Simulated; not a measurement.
**LiMg− (triplet): correlated methods under varied settings at distance Li1–Mg2 = 4.667 Å**

What do other methods and options give for LiMg− (triplet) at this geometry, and how long do they take?

Computed with an electronic-structure code, Gaussian basis. Level: the settings change from run to run.

38 further runs of the same task are left out: 21 for a known fault of the program, 10 that didn't finish, 7 set aside as unsound or not needed.

## Step 1: The system

The geometry derives from a PBE0/def2-TZVPD stationary point (not a proven minimum). One bond is set to the value named and the two fragments are kept rigid.

2 atoms, charge -1, spin multiplicity 3.

Atoms are counted from 1 here; the program's logs count them from 0.

No contacts short enough for the rule that draws bonds.

## Step 2: NEVPT2(2,7)/def2-mTZVP

in.yaml

```yaml
crystal:
  periodic: [false, false, false]
  atoms:
    - {symbol: Li, position_ang: [0.000000, 0.000000, 0.000000]}
    - {symbol: Mg, position_ang: [0.000000, 0.000000, 4.667000]}
basis:
  gaussian: {orbitals: def2-mTZVP}
total_charge: -1
magnetization: {spin_polarized: false, initial_magnetization: 2}
hamiltonian: {pseudopotentials: {relativity: scalar}}
correlation: {method: sc_nevpt2, electrons: outside_noble_gas, active_space: {window: {electrons: 2, orbitals: 7}, states: [{multiplicity: 3, weights: [0.5, 0.5]}], root: 1}}
```

Command:

```console
$ dft run in.yaml --threads 1 --pin off --events-out ev --progress --plain --max-ram 2393MiB
```

The program printed:

```text
Functional definition: HF
  name "HF"
  cite "Fock, Z. Phys. 61, 126 (1930) doi:10.1007/BF01340294"
  parent pbe
  exchange = exact_x
  correlation = 0
371 factors; integrals over basis functions are off by at most 1.6e-7 eV
mean field evaluation 1: about -5637.6577 eV, gradient 3.8e0 eV
mean field evaluation 2: about -5637.6955 eV, gradient 3.7e0 eV
mean field evaluation 4: about -5638.0103 eV, gradient 5.8e-1 eV
mean field evaluation 8: about -5637.9362 eV, gradient 5.0e-1 eV
mean field evaluation 16: about -5638.4317 eV, gradient 9.0e-5 eV
mean field evaluation 32: about -5637.7201 eV, gradient 3.4e0 eV
mean field evaluation 64: about -5638.4302 eV, gradient 1.3e-1 eV
mean field evaluation 96: about -5638.3917 eV, gradient 4.9e-1 eV
mean field evaluation 128: about -5637.9203 eV, gradient 3.5e-3 eV
mean field evaluation 160: about -5638.3299 eV, gradient 1.2e0 eV
mean field -5638.43174550 eV, -207.2085447809 hartree, gradient 7.6e-6 eV, S^2 2.000000; 15 other end points of the search recorded, 0 dependent functions left out
reference -5638.43174550 eV, -207.2085447809 hartree; 9, 7 occupied and 13, 15 virtual orbitals, 371 factors
state -5638.46585170 eV, -207.2097981607 hartree
state -5638.12077813 eV, -207.1971169407 hartree
state -5638.46585170 eV, -207.2097981607 hartree; corrected -5638.81732773 eV, -207.2227146663 hartree
state -5638.12077813 eV, -207.1971169407 hartree; corrected -5638.44780447 eV, -207.2091349370 hartree
WARN: 2 active orbitals are nearly empty or full. The corrections depend on them more than the energy does, and are more stable in an active space without them
Total energy: -5638.44780447 eV, -207.2091349370 hartree
Relativity: scalar
```

Wall time 2.3 s (1 thread of Arm Neoverse V2, shared host).

From the report: 29 determinants; active occupations (of the averaged states) 1.00, 0.50, 0.50, 0.00, 0.00, 0.00, 0.00. The report marks this result as in doubt.

## Step 3: CCSD(T) on ROHF/6-31G

in.yaml

```yaml
crystal:
  periodic: [false, false, false]
  atoms:
    - {symbol: Li, position_ang: [0.000000, 0.000000, 0.000000]}
    - {symbol: Mg, position_ang: [0.000000, 0.000000, 4.667000]}
basis:
  gaussian: {orbitals: 6-31G}
total_charge: -1
magnetization: {spin_polarized: false, initial_magnetization: 2}
correlation: {method: ccsd_t, electrons: outside_noble_gas, diis_vectors: 4}
```

The command is unchanged.

The program printed (excerpt; [...] marks lines left out):

```text
Functional definition: HF
  name "HF"
  cite "Fock, Z. Phys. 61, 126 (1930) doi:10.1007/BF01340294"
  parent pbe
[...]
258 factors; integrals over basis functions are off by at most 9.9e-5 eV
[...]
mean field -5633.02117973 eV, -207.0097101562 hartree, gradient 2.3e-6 eV, S^2 2.000000; 20 other end points of the search recorded, 0 dependent functions left out
[...]
determinant -5633.02117973 eV, -207.0097101562 hartree, with singles and doubles -5633.88446862 eV, -207.0414354379 hartree
determinant -5632.79498999 eV, -207.0013978365 hartree, with singles and doubles -5633.74690113 eV, -207.0363799256 hartree
determinant -5632.08580780 eV, -206.9753358716 hartree, with singles and doubles -5633.01944560 eV, -207.0096464279 hartree
determinant -5631.26714504 eV, -206.9452505702 hartree, with singles and doubles -5632.33285297 eV, -206.9844146141 hartree
[...]
determinant -5629.63671471 eV, -206.8853333609 hartree, with singles and doubles -5630.35950416 eV, -206.9118953833 hartree
determinant -5629.57677364 eV, -206.8831305670 hartree, with no singles and doubles
determinant -5633.02117973 eV, -207.0097101562 hartree, with singles and doubles -5633.88399029 eV, -207.0414178596 hartree
determinant -5632.79498999 eV, -207.0013978365 hartree, with singles and doubles -5633.75595011 eV, -207.0367124695 hartree
6 core orbitals not correlated: weight in the atoms' cores, before any rotation towards them, 1.000 or more for the frozen orbitals, at most 0.000 for the correlated occupied ones
reference -5633.02117973 eV, -207.0097101562 hartree; 3, 1 occupied and 13, 15 virtual orbitals, 258 factors
second order -0.48807740 eV of doubles, -0.01258791 eV of singles
cycle   1  -0.86280855 eV  change    2.0e-6 eV  update   1.9e-6
perturbative correction -0.00606760 eV, -0.0002229802 hartree
Total energy: -5633.89005588 eV, -207.0416407659 hartree
```

Run time: 0.96 s. Hardware: 1 thread of Arm Neoverse V2, shared host.

From the report: correlation -0.8689 eV; T1 0.026; largest double amplitude 0.08.

## Step 4: CCSD on ROHF/def2-SVPD

in.yaml

```yaml
crystal:
  periodic: [false, false, false]
  atoms:
    - {symbol: Li, position_ang: [0.000000, 0.000000, 0.000000]}
    - {symbol: Mg, position_ang: [0.000000, 0.000000, 4.667000]}
basis:
  gaussian: {orbitals: def2-SVPD}
total_charge: -1
magnetization: {spin_polarized: false, initial_magnetization: 2}
correlation: {method: ccsd, electrons: valence}
```

Same command.

The program printed (excerpt; [...] marks lines left out):

```text
Functional definition: HF
  name "HF"
  cite "Fock, Z. Phys. 61, 126 (1930) doi:10.1007/BF01340294"
  parent pbe
[...]
322 factors; integrals over basis functions are off by at most 2.6e-4 eV
[...]
mean field -5631.46154875 eV, -206.9523947747 hartree, gradient 1.6e-6 eV, S^2 2.000000; 24 other end points of the search recorded, 0 dependent functions left out
[...]
determinant -5631.46154875 eV, -206.9523947747 hartree, with singles and doubles -5632.83747625 eV, -207.0029591778 hartree
determinant -5631.34487223 eV, -206.9481069919 hartree, with singles and doubles -5632.70304819 eV, -206.9980190377 hartree
determinant -5630.66346973 eV, -206.9230659120 hartree, with singles and doubles -5632.09328993 eV, -206.9756108348 hartree
determinant -5629.59078478 eV, -206.8836454670 hartree, with singles and doubles -5631.03574071 eV, -206.9367466179 hartree
[...]
determinant -5628.68583826 eV, -206.8503892958 hartree, with singles and doubles -5630.07077180 eV, -206.9012846647 hartree
determinant -5628.33600097 eV, -206.8375330125 hartree, with singles and doubles -5629.80655178 eV, -206.8915747579 hartree
determinant -5628.02242876 eV, -206.8260094464 hartree, with singles and doubles -5629.73580985 eV, -206.8889750401 hartree
determinant -5631.46154875 eV, -206.9523947747 hartree, with singles and doubles -5632.83707641 eV, -207.0029444839 hartree
determinant -5631.34487223 eV, -206.9481069919 hartree, with singles and doubles -5632.70751068 eV, -206.9981830311 hartree
1 core orbitals not correlated: weight in the atoms' cores, before any rotation towards them, 1.000 or more for the frozen orbitals, at most 0.000 for the correlated occupied ones
reference -5631.46154875 eV, -206.9523947747 hartree; 8, 6 occupied and 24, 26 virtual orbitals, 322 factors
second order -0.94959597 eV of doubles, -0.02053372 eV of singles
cycle   1  -1.37552764 eV  change    2.8e-8 eV  update   1.2e-6
Total energy: -5632.83707638 eV, -207.0029444829 hartree
```

Wall time 3.4 s (1 thread of Arm Neoverse V2, shared host).

From the report: correlation -1.3755 eV; T1 0.027; largest double amplitude 0.08.

## Step 5: CCSD/x2c-TZVPPall

in.yaml

```yaml
crystal:
  periodic: [false, false, false]
  atoms:
    - {symbol: Li, position_ang: [0.000000, 0.000000, 0.000000]}
    - {symbol: Mg, position_ang: [0.000000, 0.000000, 4.667000]}
basis:
  gaussian: {orbitals: x2c-TZVPPall}
total_charge: -1
magnetization: {spin_polarized: true, initial_magnetization: 2}
hamiltonian: {xc: {name: PBE}}
correlation: {method: ccsd, electrons: valence}
```

Launched as before.

The program printed (excerpt; [...] marks lines left out):

```text
Functional definition: PBE
  name "PBE"
  cite "Perdew, Burke & Ernzerhof, Phys. Rev. Lett. 77, 3865 (1996) doi:10.1103/PhysRevLett.77.3865"
  parent pbe
[...]
427 factors; integrals over basis functions are off by at most 5.9e-4 eV
[...]
mean field -5652.31385738 eV, -207.7187029827 hartree, gradient 1.9e-6 eV, S^2 2.007151; 15 other end points of the search recorded, 0 dependent functions left out
1 core orbitals not correlated: weight in the atoms' cores, before any rotation towards them, 1.000 or more for the frozen orbitals, at most 0.000 for the correlated occupied ones
reference -5641.46310614 eV, -207.3199452297 hartree; 8, 6 occupied and 42, 44 virtual orbitals, 427 factors
second order -6.18735160 eV of doubles, -0.18745527 eV of singles
cycle   1  -6.70758020 eV  change   -3.3e-1 eV  update   7.0e-2
[...]
cycle  11  -6.88842688 eV  change    6.1e-6 eV  update   1.3e-5
Total energy: -5648.35153302 eV, -207.5730902484 hartree
Relativity: scalar
```

It took 9 s on 1 thread of Arm Neoverse V2, shared host.

From the report: ⟨S²⟩ of the determinant 2.007 (pure triplet: 2.00); correlation -6.8884 eV; T1 0.019; largest double amplitude 0.09. The orbitals are Kohn-Sham ones, so correlation energy and T1 don't compare with those on Hartree-Fock orbitals.

## Step 6: MRCISD+Q(4,3)/STO-3G

in.yaml

```yaml
crystal:
  periodic: [false, false, false]
  atoms:
    - {symbol: Li, position_ang: [0.000000, 0.000000, 0.000000]}
    - {symbol: Mg, position_ang: [0.000000, 0.000000, 4.667000]}
basis:
  gaussian: {orbitals: STO-3G}
total_charge: -1
magnetization: {spin_polarized: false, initial_magnetization: 2}
correlation: {method: fic_mrcisd_q, electrons: all, active_space: {window: {electrons: 4, orbitals: 3}}}
```

The command is unchanged.

The program printed (excerpt; [...] marks lines left out):

```text
Functional definition: HF
  name "HF"
  cite "Fock, Z. Phys. 61, 126 (1930) doi:10.1007/BF01340294"
  parent pbe
[...]
141 factors; integrals over basis functions are off by at most 2.9e-4 eV
[...]
mean field -5556.48234938 eV, -204.1969600207 hartree, gradient 6.1e-7 eV, S^2 2.000000; 8 other end points of the search recorded, 0 dependent functions left out
reference -5556.48234938 eV, -204.1969600207 hartree; 9, 7 occupied and 5, 7 virtual orbitals, 141 factors
state -5556.48234938 eV, -204.1969600207 hartree
contracted CI cycle   1: correlation 0.00000000 eV, 0.0000000000 hartree, residual 9.19e0 eV
contracted CI cycle   2: correlation -1.18569601 eV, -0.0435735246 hartree, residual 3.67e0 eV
contracted CI cycle   3: correlation -1.40363617 eV, -0.0515826780 hartree, residual 8.57e-1 eV
contracted CI cycle   4: correlation -1.41674010 eV, -0.0520642382 hartree, residual 7.70e-2 eV
contracted CI cycle   5: correlation -1.41685333 eV, -0.0520683994 hartree, residual 3.41e-2 eV
contracted CI cycle   6: correlation -1.41686722 eV, -0.0520689099 hartree, residual 8.96e-3 eV
contracted CI cycle   7: correlation -1.41686850 eV, -0.0520689569 hartree, residual 3.32e-3 eV
contracted CI cycle   8: correlation -1.41686863 eV, -0.0520689619 hartree, residual 1.24e-3 eV
state -5556.48234938 eV, -204.1969600207 hartree; corrected -5557.97213096 eV, -204.2517084840 hartree
Total energy: -5557.97213096 eV, -204.2517084840 hartree
```

It took 0.4 s on 1 thread of Arm Neoverse V2, shared host.

From the report: 4 determinants; active occupations 2.00, 1.00, 1.00.

(Continued in part 2 of 2.)
